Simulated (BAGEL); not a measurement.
# B3LYP/aug-cc-pVDZ (density fitting with cc-pvqz-jkfit) run of C2H3FO (acetyl fluoride)

Aim: the energy change on altering one bond length of C2H3FO (acetyl fluoride) at B3LYP/aug-cc-pVDZ (density fitting with cc-pvqz-jkfit), from 2 runs. 

Program for the calculation: BAGEL 1.2.2.

**The experiment to reproduce.**

NIST CCCBDB quotes, for the gas: dipole moment 2.96 D.

The runs below are set against these values where they give the same quantity.

### Step 1. Starting point

C2H3FO: 7 atoms, total charge 0, spin state singlet. As SMILES, `CC(=O)F`. Geometry: relaxed at PBE0-D4/def2-TZVP.

Bond lengths: C1–C2 1.488 Å, C2–O3 1.179 Å, C2–F4 1.351 Å, C1–H5 1.087 Å, C1–H6 1.092 Å, C1–H7 1.092 Å. Angles: C1–C2–O3 129.2°, C1–C2–F4 110.5°, O3–C2–F4 120.2°, C2–C1–H5 109.9°, C2–C1–H6 109.4°, C2–C1–H7 109.4°, H5–C1–H6 110.4°, H5–C1–H7 110.4°, H6–C1–H7 107.3°.

### Step 2. The energy at B3LYP/aug-cc-pVDZ (density fitting with cc-pvqz-jkfit)

Input file job.json:

```json
{ "bagel" : [

{
  "title" : "molecule",
  "basis" : "aug-cc-pvdz.json",
  "df_basis" : "cc-pvqz-jkfit",
  "angstrom" : true,
  "geometry" : [
    { "atom" : "C", "xyz" : [       0.485310,       0.015050,       0.443640 ] },
    { "atom" : "C", "xyz" : [      -0.694890,      -0.034350,      -0.460580 ] },
    { "atom" : "O", "xyz" : [      -1.835410,      -0.165690,      -0.191770 ] },
    { "atom" : "F", "xyz" : [      -0.310690,       0.097630,      -1.749400 ] },
    { "atom" : "H", "xyz" : [       0.165320,      -0.091900,       1.476660 ] },
    { "atom" : "H", "xyz" : [       1.180650,      -0.783140,       0.176830 ] },
    { "atom" : "H", "xyz" : [       1.009710,       0.962410,       0.304610 ] }
  ]
},

{ "title" : "ks", "xc_func" : "b3lyp" },

{ "title" : "print", "file" : "orbitals.molden", "orbitals" : true }

]}
```

The basis set aug-cc-pVDZ is read from a file made from the Basis Set Exchange's data (not shown).

Command:

```console
$ BAGEL_NUM_THREADS=1 BAGEL job.json > job.out
```

Standard output:

```text
* using 1 threads per process

  ===============================================================
  ===============================================================

  *** Geometry ***

  { "atom" : "C", "xyz" : [      0.917103,      0.028440,      0.838358 ] },
  { "atom" : "C", "xyz" : [     -1.313152,     -0.064912,     -0.870370 ] },
  { "atom" : "O", "xyz" : [     -3.468422,     -0.313109,     -0.362393 ] },
  { "atom" : "F", "xyz" : [     -0.587119,      0.184494,     -3.305887 ] },
  { "atom" : "H", "xyz" : [      0.312410,     -0.173666,      2.790483 ] },
  { "atom" : "H", "xyz" : [      2.231105,     -1.479920,      0.334160 ] },
  { "atom" : "H", "xyz" : [      1.908075,      1.818691,      0.575629 ] },

  Number of auxiliary basis functions:      577

  Since a DF basis is specified, we compute 2- and 3-index integrals:
    o Being stored without compression. Storage requirement is 0.065 GB

  Number of basis functions:      119
  Number of electrons      :       32

    * METHOD: MOLECULE                             0.27

  *** Kohn-Sham DFT ***

    * Removing 12547 points whose weight is below 1.00e-10
    * Grid points: 91795

  === Nuclear Repulsion ===
   119.2333009203

       - DIIS with orbital gradients will be used.

  === KS iteration (b3lyp / aug-cc-pvdz.json) ===
      0       -216.18566992          0.09871893           0.43
      1       -167.33607997          0.14874206           0.46
      2       -216.24755285          0.12370298           0.35
      3       -248.25184015          0.09322212           0.34
      4       -252.64948848          0.02656150           0.35
      5       -252.29333209          0.03729272           0.36
      6       -252.51602837          0.03326653           0.34
      7       -253.06742057          0.00958603           0.40
      8       -253.11167215          0.00468893           0.37
      9       -253.13091648          0.00127417           0.34
     10       -253.13184028          0.00025002           0.34
     11       -253.13188378          0.00003805           0.33
     12       -253.13188474          0.00002260           0.35
     13       -253.13188506          0.00000492           0.36
     14       -253.13188507          0.00000088           0.34
     15       -253.13188507          0.00000068           0.34
     16       -253.13188507          0.00000015           0.34
     17       -253.13188507          0.00000006           0.35
     18       -253.13188507          0.00000005           0.35
     19       -253.13188507          0.00000001           0.36
    * SCF iteration converged.

    * Permanent dipole moment:
           (   -1.044087,    -0.062648,    -0.540692) a.u.

    * METHOD: KS                                   7.68

    * METHOD: PRINT                                0.01

  ===============================================================
```

Wall time 8.4 s (1 thread of Intel Xeon 6975P-C (Granite Rapids), shared host); peak memory 0.52 GiB.

### Step 3. The distorted shape at the same level

Input file dft.json:

```json
{ "bagel": [

{
  "title": "molecule",
  "basis": "aug-cc-pvdz.json",
  "df_basis": "cc-pvqz-jkfit",
  "angstrom": "true",
  "geometry": [
    { "atom": "C", "xyz": [    0.276708,    0.254507,    0.523683 ] },
    { "atom": "C", "xyz": [   -0.903492,    0.205107,   -0.380537 ] },
    { "atom": "O", "xyz": [   -2.044012,    0.073767,   -0.111727 ] },
    { "atom": "F", "xyz": [   -0.519292,    0.337087,   -1.669357 ] },
    { "atom": "H", "xyz": [   -0.043282,    0.147557,    1.556703 ] },
    { "atom": "H", "xyz": [    1.180650,   -0.783140,    0.176830 ] },
    { "atom": "H", "xyz": [    0.801108,    1.201867,    0.384653 ] }
  ]
},
{ "title": "ks", "xc_func": "b3lyp" },
{ "title": "print", "file": "orbitals.molden", "orbitals": "true" }

]}
```

The basis set aug-cc-pVDZ is read from a file made from the Basis Set Exchange's data (not shown).

Command:

```console
$ BAGEL_NUM_THREADS=1 BAGEL dft.json > dft.out
```

Standard output:

```text
* using 1 threads per process

  ===============================================================
  ===============================================================

  *** Geometry ***

  { "atom" : "C", "xyz" : [      0.522902,      0.480949,      0.989617 ] },
  { "atom" : "C", "xyz" : [     -1.707352,      0.387596,     -0.719111 ] },
  { "atom" : "O", "xyz" : [     -3.862623,      0.139399,     -0.211133 ] },
  { "atom" : "F", "xyz" : [     -0.981320,      0.637002,     -3.154628 ] },
  { "atom" : "H", "xyz" : [     -0.081791,      0.278842,      2.941742 ] },
  { "atom" : "H", "xyz" : [      2.231105,     -1.479920,      0.334160 ] },
  { "atom" : "H", "xyz" : [      1.513875,      2.271199,      0.726889 ] },

  Number of auxiliary basis functions:      577

  Since a DF basis is specified, we compute 2- and 3-index integrals:
    o Being stored without compression. Storage requirement is 0.065 GB

  Number of basis functions:      119
  Number of electrons      :       32

    * METHOD: MOLECULE                             0.27

  *** Kohn-Sham DFT ***

    * Removing 12130 points whose weight is below 1.00e-10
    * Grid points: 92212

  === Nuclear Repulsion ===
   118.1137407725

       - DIIS with orbital gradients will be used.

  === KS iteration (b3lyp / aug-cc-pvdz.json) ===
      0       -216.54611401          0.09727218           0.38
      1       -169.19791009          0.14355693           0.52
      2       -216.81842280          0.12333833           0.34
      3       -244.93116480          0.08917775           0.35
      4       -250.38330810          0.06124637           0.41
      5       -248.90858422          0.08506637           0.38
      6       -249.56936199          0.07996885           0.36
      7       -213.87325532          0.17643265           0.39
      8       -253.00660381          0.01183861           0.37
      9       -252.95917173          0.01388054           0.37
     10       -253.08536183          0.00364789           0.40
     11       -253.09473179          0.00143376           0.36
     12       -253.09607263          0.00059193           0.36
     13       -253.09627542          0.00015555           0.36
     14       -253.09628922          0.00005122           0.34
     15       -253.09629041          0.00001456           0.35
     16       -253.09629047          0.00000801           0.34
     17       -253.09629050          0.00000412           0.35
     18       -253.09629052          0.00000093           0.34
     19       -253.09629052          0.00000092           0.35
     20       -253.09629052          0.00000007           0.34
     21       -253.09629052          0.00000004           0.34
     22       -253.09629052          0.00000001           0.35
     23       -253.09629052          0.00000000           0.35
    * SCF iteration converged.

    * Permanent dipole moment:
           (   -1.009510,    -0.091448,    -0.546460) a.u.

    * METHOD: KS                                   9.31

    * METHOD: PRINT                                0.01

  ===============================================================
```

It took 10 s on 1 thread of Intel Xeon 6975P-C (Granite Rapids), shared host; peak memory 0.52 GiB.

### Step 4. What came out

Level: B3LYP/aug-cc-pVDZ (density fitting with cc-pvqz-jkfit).

```
                                                         quantity          value
                                        first shape: total energy  -253.13189 Eh
                                       first shape: dipole moment         2.99 D
                                         first shape: HOMO energy       -8.77 eV
                                         first shape: LUMO energy       -0.81 eV
                                       first shape: HOMO–LUMO gap        7.96 eV
                                    distorted shape: total energy  -253.09629 Eh
                                   distorted shape: dipole moment         2.93 D
                                     distorted shape: HOMO energy       -8.79 eV
                                     distorted shape: LUMO energy       -1.41 eV
                                   distorted shape: HOMO–LUMO gap        7.39 eV
energy change with the C1–H6 bond stretched from 1.092 to 1.419 Å       0.969 eV
```

With the C1–H6 bond stretched from 1.092 to 1.419 Å the energy rises by 0.97 eV (22.3 kcal/mol). The first shape isn't relaxed at this level, so the change isn't measured from a minimum. Experiment gives 2.96 D for the dipole moment (NIST CCCBDB), so the computed value is 0.03 D (1.1 %) too high.
